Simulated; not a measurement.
# OCS (carbonyl sulfide): levels of theory compared

Aim: a comparison of 6 runs (HF/STO-3G, B3LYP/STO-3G, UPBE/STO-3G, wB97X/STO-3G, CCSD/STO-3G, CCSD(T)/STO-3G) of OCS (carbonyl sulfide). 

The calculation is run with an electronic-structure code.

50 further runs of the same task are left out: 2 that didn't finish, 48 set aside as unsound or not needed.

**Experimental background.**

Microwave absorption spectroscopy gives ground-state bond lengths of $116 \pm 2$ pm for O–C and $156 \pm 3$ pm for C–S, quoted from earlier work [4]. These margins are unusually wide for microwave work on so small a molecule.

Laser-induced electron diffraction images the molecule within femtoseconds of ionization. For a cold beam of nearly pure ground-state OCS, a fit of scattering theory to the data gives $115 \pm 3$ pm for O–C and $155 \pm 4$ pm for C–S [4]. Both agree with the microwave values within the uncertainties. Freeing the O–S distance in the fit gives 270 pm, which the source takes as a linear molecule without sign of stretching [4].

Infrared spectroscopy of ices gives band positions for OCS in condensed surroundings. The C–O stretch lies at $2049\ \mathrm{cm^{-1}}$ in solid OCS on compact amorphous solid water at 10 K [2], and near $2040\ \mathrm{cm^{-1}}$ for OCS formed in irradiated CO:H$_2$S ice at 6 and 25 K [3]. In irradiated $^{13}$C$^{18}$O:CS$_2$ ice at 7 K, $^{18}$O$^{13}$CS is clearly identified at $1955\ \mathrm{cm^{-1}}$, whereas the $^{18}$OCS feature at $2009\ \mathrm{cm^{-1}}$ overlaps with C$_3$S$_2$ bands [3]. A band at $860\ \mathrm{cm^{-1}}$, seen when OCS and H atoms are codeposited on the water ice at 10 K, is assigned to the C–S stretch [2]. A harmonic calculation on the free molecule should place the C–O stretch higher, because anharmonicity lowers the fundamental by roughly $30\ \mathrm{cm^{-1}}$ and the ice lowers it further.

Infrared measurements in liquid argon give complexation enthalpies, from which energies for the isolated tetrel-bonded complexes are derived with large computed solvation, thermal and zero-point corrections: $-14.1 \pm 0.9$ kJ/mol with trimethylamine and $-13.6 \pm 1.2$ kJ/mol with dimethyl ether [1]. The difference lies within the uncertainties.

The experimental dipole moment, quoted from earlier work, is 0.715 D, described as pointing from O to S [1].

Sources

[1] "A Combined Experimental/Quantum-Chemical Study of Tetrel, Pnictogen, and Chalcogen Bonds of Linear Triatomic Molecules" (2021, doi:10.3390/molecules26226767)
[2] "Successive H-atom addition to solid OCS on compact amorphous solid water" (2021, arXiv:2109.02296)
[3] "Ice origins of OCS and chemistry of CS2-bearing ice mantles" (2024, arXiv:2410.07736)
[4] "Atomic-resolution imaging of carbonyl sulfide by laser-induced electron diffraction" (2019, arXiv:1905.03541)

This is context; the session makes no direct comparison.

## (1) Starting point

The species is OCS (3 atoms), meant as a singlet with charge 0. As SMILES, `O=C=S`. The C2–O1 distance was set to 1.729 Å, away from the relaxed value.

Bond lengths: C2–S3 1.558 Å. A long bond or contact: O1–C2 1.729 Å.

## (2) A single-point energy at HF/STO-3G (run 1)

The input, molecule.yaml:

```yaml
crystal:
  periodic: [false, false, false]
  atoms:
    - {symbol: O, position_ang: [1.334629, 0.990725, 0.842694]}
    - {symbol: C, position_ang: [0.096740, 0.071800, 0.061080]}
    - {symbol: S, position_ang: [-1.018720, -0.756210, -0.643230]}
basis:
  gaussian: {orbitals: STO-3G}
accuracy: high
hamiltonian: {xc: hf}
```

Command:

```console
$ dft run molecule.yaml --threads 1 --pin off --max-ram 3480MiB --events-out events.jsonl --progress --plain --runs-dir runs
```

The program printed:

```text
Warning: RAYON_NUM_THREADS=1 ignored (pool sized by the plan → 1); use --threads N
Functional definition: HF
  name "HF"
  exchange = exact_x
  correlation = 0
319 factors; integrals over basis functions are off by at most 2.4e-8 eV
mean field evaluation 1: about -13710.1167 eV, gradient 4.9e1 eV
mean field evaluation 2: about -13710.1383 eV, gradient 4.9e1 eV
mean field evaluation 4: about -13718.5894 eV, gradient 1.6e1 eV
mean field evaluation 8: about -13720.0930 eV, gradient 1.8e-1 eV
mean field evaluation 16: about -13720.0777 eV, gradient 2.9e-8 eV
mean field -13720.07769039 eV, -504.2035553190 hartree, gradient 3.0e-8 eV, S^2 0.000000; 0 other end points of the search recorded, 0 dependent functions left out
reference -13720.07769039 eV, -504.2035553190 hartree; 15, 15 occupied and 4, 4 virtual orbitals, 319 factors
Total energy: -13720.07769039 eV, -504.2035553190 hartree
```

Wall time 0.08 s (1 thread of Intel Xeon 6975P-C (Granite Rapids), shared host).

## (3) A single-point energy at B3LYP/STO-3G (run 2)

The input, input.yaml:

```yaml
crystal:
  periodic: [false, false, false]
  atoms:
    - {symbol: O, position_ang: [1.334629, 0.990725, 0.842694]}
    - {symbol: C, position_ang: [0.096740, 0.071800, 0.061080]}
    - {symbol: S, position_ang: [-1.018720, -0.756210, -0.643230]}
basis:
  gaussian:
    orbitals: STO-3G
hamiltonian:
  xc: {name: B3LYP}
accuracy: high
```

Command:

```console
$ dft run input.yaml --threads 1 --pin off --max-ram 3480MiB --events-out events.jsonl --progress --plain --runs-dir runs
```

The program printed:

```text
Warning: RAYON_NUM_THREADS=1 ignored (pool sized by the plan → 1); use --threads N
Functional definition: B3LYP
  name "B3LYP"
  parameter a0 = 0.2
  parameter ax = 0.72
  parameter ac = 0.81
  exchange = (1 - a0 - ax)*slater_x + ax*b88_x + a0*exact_x
  correlation = (1 - ac)*vwn_rpa_c + ac*lyp_c
319 factors; integrals over basis functions are off by at most 2.4e-8 eV
mean field evaluation 1: about -13747.0848 eV, gradient 3.7e1 eV
mean field evaluation 2: about -13595.8699 eV, gradient 1.3e2 eV
mean field evaluation 4: about -13743.7925 eV, gradient 4.6e1 eV
mean field evaluation 8: about -13753.1745 eV, gradient 5.2e-3 eV
mean field evaluation 16: about -13753.1196 eV, gradient 7.3e-8 eV
mean field -13753.11955132 eV, -505.4178213117 hartree, gradient 7.3e-8 eV, S^2 0.000000; 0 other end points of the search recorded, 0 dependent functions left out
reference -13753.11957144 eV, -505.4178220510 hartree; 15, 15 occupied and 4, 4 virtual orbitals, 319 factors
Total energy: -13753.11957144 eV, -505.4178220510 hartree
```

It took 0.46 s on 1 thread of Intel Xeon 6975P-C (Granite Rapids), shared host.

Runs 3 to 5 aren't shown in full; the table further down has their settings and results.

## (4) A single-point energy at CCSD(T)/STO-3G (run 6)

The input, job.yaml:

```yaml
basis:
  gaussian: {orbitals: STO-3G}
crystal:
  periodic: [false, false, false]
  atoms:
    - {symbol: O, position_ang: [1.334629, 0.990725, 0.842694]}
    - {symbol: C, position_ang: [0.096740, 0.071800, 0.061080]}
    - {symbol: S, position_ang: [-1.018720, -0.756210, -0.643230]}
correlation: {method: ccsd_t, frozen_orbitals: {C: 1, O: 1, S: 5}}
accuracy: high
scf: {omitted_lower_state_checks: [cluster_reference, increment]}
```

Command:

```console
$ dft run job.yaml --threads 1 --pin off --max-ram 3480MiB --events-out events.jsonl --progress --plain --runs-dir runs
```

The program printed:

```text
Warning: RAYON_NUM_THREADS=1 ignored (pool sized by the plan → 1); use --threads N
[... 12 lines left out ...]
7 core orbitals not correlated: weight in the atoms' cores, before any rotation towards them, 1.000 or more for the frozen orbitals, at most 0.000 for the correlated occupied ones
[... 31 lines left out ...]
Total energy: -13726.33496140 eV, -504.4335057873 hartree
Checks for a lower state left out: cluster_reference, increment
```

Run time: 0.14 s. Hardware: 1 thread of Intel Xeon 6975P-C (Granite Rapids), shared host.

## (5) All runs side by side

```tsv
run	level	frozen core orbitals	energy (Eh)	wall time
1	HF/STO-3G	–	-504.203555	0.08 s
2	B3LYP/STO-3G	–	-505.417822	0.46 s
3	UPBE/STO-3G	–	-505.150237	0.75 s
4	wB97X/STO-3G	–	-505.381031	1.8 s
5	CCSD/STO-3G	7	-504.411071	0.14 s
6	CCSD(T)/STO-3G	7	-504.433506	0.14 s
```

## (6) Outcome

| quantity | value |
| --- | --- |
| run 6: total energy | -504.43351 Eh |
| run 6: correlation energy (7 core orbitals frozen) | -230.0 mEh |
| run 6: (T) correction | -22.43 mEh |
| run 6: T1 diagnostic | 0.081 |

**Reading.** Below the HF energy at the same shape and in the same basis (STO-3G): CCSD -207.5 mEh; CCSD(T) -230.0 mEh. Totals of different functionals can't be ranked against each other. In runs 5, 6 the T1 diagnostic is large, so a single reference may not serve. In runs 5, 6 the log says that unrestricted orbitals would lower the reference, so the values rest on an unstable closed-shell determinant (other closed-shell runs at this shape may share the fault). In runs 1, 2, 3, 4, 5, 6 the basis is minimal, so the values are rough. All runs together took 3.4 s, the longest 1.8 s.
